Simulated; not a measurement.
SnSe, first-principles data

SnSe:
```
SnSe
1.0
   11.68898     0.00000     0.00000
    0.00000     4.12494     0.00000
    0.00000     0.00000     4.69559
Sn Se
4 4
Cartesian
  7.24981   3.09371   1.76398
  4.43917   1.03124   2.93162
 10.28366   1.03124   4.11177
  1.40532   3.09371   0.58382
  1.72966   1.03124   2.40377
  9.95932   3.09371   2.29182
  4.11483   3.09371   0.05597
  7.57415   1.03124   4.63962
```

Space group Pnma (No. 62); conventional cell a = 11.6890 Å, b = 4.1249 Å, c = 4.6956 Å, α = 90.00°, β = 90.00°, γ = 90.00°.

Method: r²SCAN in a plane-wave PAW code. Structure relaxed to zero pressure with the same functional. Other levels are named where they apply.

**Cell and energy**

```json
{
 "volume_per_atom": "28.30 Å³",
 "density": "5.80 g/cm³",
 "Formation energy from the elements (no fitted shifts)": "-0.46 eV/atom"
}
```

**Electronic structure**

```json
{
 "band_gap": "1.01 eV (indirect)",
 "valence_band_maximum": "on the Γ–Z line, 64 % of the way from Γ (k = 0.000, 0.000, 0.320 in fractions of the reciprocal vectors)",
 "conduction_band_minimum": "on the Y–Γ line, 32 % of the way from Y (k = 0.000, 0.341, 0.000 in fractions of the reciprocal vectors) (2 equivalent valleys)",
 "smallest_direct_gap_on_the_standard_path": "1.37 eV"
}
```

Measured values beside these (the calculation is for a static lattice, so differences also hold thermal and zero-point effects unless the basis says static lattice):

```tsv
quantity	measured	r²SCAN	basis and source
gap (eV)	0.91	1.01 (no spin–orbit coupling)	compiled measured gap; kind and temperature not stated; temperature not stated; as given in Manish Kothakonda, Aaron D. Kaplan, Eric B. Isaacs et al., ACS Materials Au (2022), arXiv:2208.02841
```

The cell was relaxed with r²SCAN under the symmetry of its start. A crystal of weakly bound layers computed without a dispersion correction: the cell and the soft elastic constants depend strongly on that. The references are the lowest solids computed at this level, not always the standard phases. Spin–orbit coupling is left out wherever it is not named.

Potentials: the later of the program's two PAW sets.
